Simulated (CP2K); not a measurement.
# r2SCAN/def2-SVP run of C2H8Si (dimethylsilane)

What is the energy change on altering one bond length of C2H8Si (dimethylsilane) at r2SCAN/def2-SVP? 

The results are computed with CP2K 2026.2.

1 further run of the same task is left out (it didn't finish).

**Experimental background.**

From NIST CCCBDB, for the gas: dipole moment 0.75 D.

The results are compared with them further down.

## (1) The system as given

C2H8Si: 11 atoms, total charge 0, spin state singlet. As SMILES, `C[SiH2]C`. The shape is that of a PBE0-D4/def2-TZVP optimisation.

Bond lengths: C1–Si2 1.872 Å, Si2–C3 1.872 Å, C1–H4 1.092 Å, C1–H5 1.093 Å, C1–H6 1.093 Å, Si2–H7 1.491 Å, Si2–H8 1.491 Å, C3–H9 1.093 Å, C3–H10 1.092 Å, C3–H11 1.093 Å. Some angles: C1–Si2–C3 111.5°, C1–Si2–H7 109.5°, C1–Si2–H8 109.5°, C3–Si2–H7 109.5°, C3–Si2–H8 109.5°, Si2–C1–H4 111.0°, Si2–C1–H5 110.9°, Si2–C1–H6 110.9°, Si2–C3–H9 110.9°, Si2–C3–H10 111.0°.

## (2) A single-point energy at r2SCAN/def2-SVP

The input, molecule.xyz:

```xyz
11

C     -1.050200     0.967200    -0.661200
Si    -0.309200    -0.653200    -0.087600
C      1.346600    -0.392300     0.745700
H     -2.015800     0.806900    -1.146100
H     -0.391700     1.464600    -1.377800
H     -1.204900     1.644900     0.182100
H     -0.139900    -1.564200    -1.256100
H     -1.245100    -1.319300     0.863300
H      2.058200     0.075200     0.060400
H      1.772600    -1.342000     1.077400
H      1.244800     0.255200     1.620300
```

The input, gas.inp:

```
&GLOBAL
  PROJECT_NAME gas
  RUN_TYPE ENERGY
  PRINT_LEVEL MEDIUM
&END GLOBAL

&FORCE_EVAL
  METHOD QUICKSTEP
  &DFT
    BASIS_SET_FILE_NAME ./def2_svp.basis
    POTENTIAL_FILE_NAME POTENTIAL
    CHARGE 0
    MULTIPLICITY 1
    &QS
      METHOD GAPW
      EPS_DEFAULT 1.0E-10
    &END QS
    &MGRID
      CUTOFF 280
      REL_CUTOFF 50
      NGRIDS 4
    &END MGRID
    &POISSON
      PERIODIC NONE
      POISSON_SOLVER MULTIPOLE
    &END POISSON
    &SCF
      SCF_GUESS ATOMIC
      EPS_SCF 1.0E-07
      MAX_SCF 100
      ADDED_MOS 3
      &DIAGONALIZATION
        ALGORITHM STANDARD
      &END DIAGONALIZATION
      &MIXING
        METHOD DIRECT_P_MIXING
        ALPHA 0.4
      &END MIXING
    &END SCF
    &XC
      &XC_FUNCTIONAL
        &MGGA_X_R2SCAN
        &END MGGA_X_R2SCAN
        &MGGA_C_R2SCAN
        &END MGGA_C_R2SCAN
      &END XC_FUNCTIONAL
    &END XC
    &PRINT
      &MOMENTS
        PERIODIC F
        REFERENCE COM
        MAX_MOMENT 1
      &END MOMENTS
      &MO ON
        ENERGIES T
        OCCUPATION_NUMBERS T
        NDIGITS 6
        &EACH
          QS_SCF 0
        &END EACH
        ADD_LAST NUMERIC
      &END MO
      &LOWDIN ON
      &END LOWDIN
      &HIRSHFELD OFF
      &END HIRSHFELD
    &END PRINT
  &END DFT
  &SUBSYS
    &CELL
      ABC [angstrom] 11.1 10.2 10
      PERIODIC NONE
    &END CELL
    &TOPOLOGY
      COORD_FILE_NAME molecule.xyz
      COORD_FILE_FORMAT XYZ
      &CENTER_COORDINATES
      &END CENTER_COORDINATES
    &END TOPOLOGY
    &KIND C
      BASIS_SET def2-SVP
      POTENTIAL ALL
      LEBEDEV_GRID 194
      RADIAL_GRID 100
    &END KIND
    &KIND Si
      BASIS_SET def2-SVP
      POTENTIAL ALL
      LEBEDEV_GRID 194
      RADIAL_GRID 100
    &END KIND
    &KIND H
      BASIS_SET def2-SVP
      POTENTIAL ALL
      LEBEDEV_GRID 194
      RADIAL_GRID 100
    &END KIND
  &END SUBSYS
&END FORCE_EVAL
```

Run with:

```bash
$ OMP_NUM_THREADS=1 cp2k.psmp -i gas.inp -o gas.out
```

Log:

```text
CP2K| version string:                                       CP2K version 2026.2
[...]
 GLOBAL| Method name                                                        CP2K
[...]
 GLOBAL| Run type                                                         ENERGY
[...]
 DFT| Spin restricted Kohn-Sham (RKS) calculation                            RKS
 DFT| Multiplicity                                                             1
[...]
 DFT| Charge                                                                   0
[...]
 FUNCTIONAL| MGGA_X_R2SCAN:
[...]
 FUNCTIONAL| MGGA_C_R2SCAN:
[...]
 QS| Method:                                                                GAPW
[...]
 QS| Density cutoff [a.u.]:                                                140.0
[...]
 QS| Relative density cutoff [a.u.]:                                        25.0
[...]
                             - Atoms:                                         11
[...]
                             - Spherical basis functions:                     86
[...]
 Number of electrons:                                                         34
[...]
     1 P_Mix/Diag. 0.40E+00    1.7     0.57664829      -370.4729595116 -3.70E+02
[...]
    16 DIIS/Diag.  0.14E-07    1.8     5.7631E-09      -370.2972888801  5.12E-13
  *** SCF run converged in    16 steps ***
[...]
  Overlap energy of the core charge distribution:               0.00000497276406
  Self energy of the core charge distribution:               -195.16969215378512
  Core Hamiltonian energy:                                   -172.35957607219885
  Hartree energy:                                              53.98149882501294
  Exchange-correlation energy:                                -10.82886974246840
[...]
                     Mulliken Population Analysis
 #  Atom  Element  Kind  Atomic population                           Net charge
       1     C        1          6.340448                             -0.340448
       2     Si       2         13.543889                              0.456111
       3     C        1          6.340423                             -0.340423
       4     H        3          0.927137                              0.072863
       5     H        3          0.932207                              0.067793
       6     H        3          0.932101                              0.067899
       7     H        3          1.096174                             -0.096174
       8     H        3          1.096122                             -0.096122
       9     H        3          0.932235                              0.067765
      10     H        3          0.927079                              0.072921
      11     H        3          0.932184                              0.067816
 # Total charge                             34.000000                 -0.000000
[...]
  Dipole moment [Debye]
    X=  0.3629142E+00 Y=  0.7488883E+00 Z=  0.1030099E+00  Total=      0.8385412
 ENERGY| Total FORCE_EVAL ( QS ) energy [hartree]           -370.297288880103849
[...]
```

Run time: 31 s. Hardware: 1 thread of Arm Neoverse V1, shared host; peak memory 0.7 GiB.

## (3) The distorted shape, same level

The input, run.inp:

```
&GLOBAL
    PROJECT_NAME run
    RUN_TYPE ENERGY
    PRINT_LEVEL MEDIUM
&END GLOBAL

&FORCE_EVAL
    METHOD Quickstep
    &DFT
        BASIS_SET_FILE_NAME ./def2_svp.basis
        POTENTIAL_FILE_NAME POTENTIAL
        &QS
            METHOD GAPW
            EPS_DEFAULT 1.0E-10
        &END QS
        &MGRID
            CUTOFF 280
            REL_CUTOFF 50
            NGRIDS 4
        &END MGRID
        &POISSON
            PERIODIC NONE
            POISSON_SOLVER MULTIPOLE
        &END POISSON
        &SCF
            SCF_GUESS ATOMIC
            EPS_SCF 1.0E-06
            MAX_SCF 40
            &OT
                MINIMIZER CG
                PRECONDITIONER FULL_SINGLE_INVERSE
                LINESEARCH 3PNT
            &END OT
            &OUTER_SCF
                EPS_SCF 1.0E-06
                MAX_SCF 10
            &END OUTER_SCF
        &END SCF
        &XC
            &XC_FUNCTIONAL
                &MGGA_X_R2SCAN
                &END MGGA_X_R2SCAN
                &MGGA_C_R2SCAN
                &END MGGA_C_R2SCAN
            &END XC_FUNCTIONAL
        &END XC
        &PRINT
            &MOMENTS
                PERIODIC F
                REFERENCE COM
                MAX_MOMENT 1
            &END MOMENTS
            &MO_CUBES
                NLUMO 1
                NHOMO -1
                WRITE_CUBE F
            &END MO_CUBES
            &LOWDIN ON
            &END LOWDIN
            &HIRSHFELD OFF
            &END HIRSHFELD
        &END PRINT
    &END DFT
    &SUBSYS
        &CELL
            ABC 11.1 10.8 10
            PERIODIC NONE
        &END CELL
        &COORD
            UNIT bohr
            C     -1.7507084     0.8031695    -2.5244228
            Si    -0.3504214    -2.2589427    -1.4404759
            C      2.7785872    -1.7659132     0.1342329
            H     -3.5754280     0.5002464    -3.4407510
            H     -0.5063238     1.7431193    -3.8786005
            H     -2.2769310     3.1084105     0.3441191
            H     -0.0304907    -3.9804832    -3.6486208
            H     -2.1190160    -3.5176893     0.3564647
            H      4.1233163    -0.8824662    -1.1607964
            H      3.5836105    -3.5605861     0.7610551
            H      2.5862130    -0.5423155     1.7869874
        &END COORD
        &TOPOLOGY
            &CENTER_COORDINATES
            &END CENTER_COORDINATES
        &END TOPOLOGY
        &KIND C
            BASIS_SET def2-SVP
            POTENTIAL ALL
            LEBEDEV_GRID 194
            RADIAL_GRID 100
        &END KIND
        &KIND Si
            BASIS_SET def2-SVP
            POTENTIAL ALL
            LEBEDEV_GRID 194
            RADIAL_GRID 100
        &END KIND
        &KIND H
            BASIS_SET def2-SVP
            POTENTIAL ALL
            LEBEDEV_GRID 194
            RADIAL_GRID 100
        &END KIND
    &END SUBSYS
&END FORCE_EVAL
```

Run with:

```bash
$ OMP_NUM_THREADS=1 cp2k.psmp -i run.inp -o run.out
```

Log, cut to the lines that bear on the results:

```text
CP2K| version string:                                       CP2K version 2026.2
[...]
 GLOBAL| Method name                                                        CP2K
[...]
 GLOBAL| Run type                                                         ENERGY
[...]
 DFT| Spin restricted Kohn-Sham (RKS) calculation                            RKS
 DFT| Multiplicity                                                             1
[...]
 DFT| Charge                                                                   0
[...]
 FUNCTIONAL| MGGA_X_R2SCAN:
[...]
 FUNCTIONAL| MGGA_C_R2SCAN:
[...]
 QS| Method:                                                                GAPW
[...]
 QS| Density cutoff [a.u.]:                                                140.0
[...]
 QS| Relative density cutoff [a.u.]:                                        25.0
[...]
                             - Atoms:                                         11
[...]
                             - Spherical basis functions:                     86
[...]
 Number of electrons:                                                         34
[...]
     1 OT CG       0.64E-01    2.0     0.91691829      -342.6447303008 -3.43E+02
[...]
    20 OT CG       0.11E-02    2.0     0.00000099      -370.1740657524 -2.22E-12
  *** SCF run converged in    20 steps ***
[...]
  Overlap energy of the core charge distribution:               0.00000415794983
  Self energy of the core charge distribution:               -195.16969215378512
  Core Hamiltonian energy:                                   -172.70924611091448
  Hartree energy:                                              54.30483180503742
  Exchange-correlation energy:                                -10.65729913522440
[...]
                     Mulliken Population Analysis
 #  Atom  Element  Kind  Atomic population                           Net charge
       1     C        1          6.344703                             -0.344703
       2     Si       2         13.534264                              0.465736
       3     C        1          6.336574                             -0.336574
       4     H        3          0.906272                              0.093728
       5     H        3          0.910274                              0.089726
[...]
 HOMO - LUMO gap [eV] :    4.443643
 ENERGY| Total FORCE_EVAL ( QS ) energy [hartree]           -370.174065752436547
[...]
```

Wall time 10 min (1 thread of Arm Neoverse V1, shared host); peak memory 0.77 GiB.

## (4) What came out

Level: r2SCAN/def2-SVP.

```
                                                         quantity          value
                                        first shape: total energy  -370.29729 Eh
                                       first shape: dipole moment         0.84 D
                                         first shape: HOMO energy       -7.79 eV
                                         first shape: LUMO energy        1.36 eV
                                       first shape: HOMO–LUMO gap        9.15 eV
                                    distorted shape: total energy  -370.17407 Eh
                                   distorted shape: dipole moment         0.77 D
                                     distorted shape: HOMO energy       -7.18 eV
                                     distorted shape: LUMO energy       -2.73 eV
                                   distorted shape: HOMO–LUMO gap        4.44 eV
energy change with the C1–H6 bond stretched from 1.093 to 1.967 Å       3.353 eV
```

With the C1–H6 bond stretched from 1.093 to 1.967 Å the energy rises by 3.35 eV (77 kcal/mol). The first shape isn't relaxed at this level, so the change isn't measured from a minimum. A restricted reference can't describe the breaking bond well at this length. The measured dipole moment is 0.75 D (NIST CCCBDB); the computed value is 0.09 D (12 %) too high.
